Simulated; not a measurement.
# N₂ (quintet): inputs that go wrong

2 inputs are run for N₂ (quintet) as typed; the log has to tell whether the result can be used and what must change.

The runs use an electronic-structure code, Gaussian basis; the settings change from run to run.

19 further runs of the same task are left out: 8 that didn't finish, 11 set aside as unsound or not needed. Runs told in other sessions of the task aren't counted.

## (1) What is computed

The geometry is a PBE0/def2-TZVP stationary point (not a proven minimum) of the parent state, kept for this charge and spin.

2 atoms, charge 0, spin multiplicity 5.

Atoms are counted from 1 here; the program's logs count them from 0.

Bond lengths: N1–N2 1.266 Å.

## (2) Attempt 1

Contents of in.yaml:

```yaml
crystal:
  periodic: [false, false, false]
  atoms:
    - {symbol: N, position_ang: [0.000000, 0.000000, 0.000000]}
    - {symbol: N, position_ang: [0.000000, 0.000000, 1.266308]}
basis:
  gaussian: {orbitals: pcseg-2}
magnetization: {spin_polarized: false, initial_magnetization: 5}
correlation: {method: ccsd, electrons: outside_noble_gas}
scf: {lower_state_search: light}
```

Launch:

```sh
$ dft run in.yaml --threads 1 --pin off --events-out ev --progress --plain --max-ram 2393MiB
```

Log:

```text
Error: a molecule whose nuclei and cores have a total charge of 14 cannot have a net charge of 0 together with 5 unpaired electrons
```

Wall time 0.03 s (1 thread of Arm Neoverse V1, shared host).

Diagnosis: The run was refused. The number of unpaired electrons doesn't fit the electron count. Fix: make charge and initial_magnetization agree.

## (3) Attempt 2

Contents of in.yaml:

```yaml
crystal:
  periodic: [false, false, false]
  atoms:
    - {symbol: N, position_ang: [0.000000, 0.000000, 0.000000]}
    - {symbol: N, position_ang: [0.000000, 0.000000, 1.266308]}
basis:
  gaussian: {orbitals: cc-pVTZ}
magnetization: {spin_polarized: false, initial_magnetization: 4}
correlation: {method: fic_mrcisd_q, electrons: all, active_space: {window: {electrons: 4, orbitals: 1}}}
```

Launched as before.

Log:

```text
Functional definition: HF
  name "HF"
  cite "Fock, Z. Phys. 61, 126 (1930) doi:10.1007/BF01340294"
  parent pbe
  exchange = exact_x
  correlation = 0
363 factors; integrals over basis functions are off by at most 6.6e-4 eV
mean field evaluation 1: about -2954.8362 eV, gradient 1.2e1 eV
mean field evaluation 2: about -2954.8462 eV, gradient 1.2e1 eV
mean field evaluation 4: about -2955.6123 eV, gradient 9.2e-1 eV
mean field evaluation 8: about -2955.6164 eV, gradient 1.3e-4 eV
mean field evaluation 16: about -2957.3078 eV, gradient 5.1e-1 eV
mean field evaluation 32: about -2957.3234 eV, gradient 1.9e-1 eV
mean field -2957.32484919 eV, -108.6796836609 hartree, gradient 7.2e-7 eV, S^2 6.000000; 5 other end points of the search recorded, 0 dependent functions left out
reference -2957.32484919 eV, -108.6796836609 hartree; 9, 5 occupied and 51, 55 virtual orbitals, 363 factors
Error: 4 electrons in 1 orbitals form no window around the highest filled level of the reference
```

It took 0.42 s on 1 thread of Arm Neoverse V1, shared host.

**Diagnosis.** The run stopped with an error. The active window can't be built from these electrons and orbitals. To mend it, choose counts that fit the spin, the electrons and the basis.

## (4) Summary

```tsv
attempt	level	ended	cause	time
1	CCSD on ROHF/pcseg-2	refused	the number of unpaired electrons doesn't fit the electron count	0.03 s
2	MRCISD+Q(4,1)/cc-pVTZ	stopped by an error	the active window can't be built from these electrons and orbitals	0.42 s
```

1 refused, 1 stopped by an error.
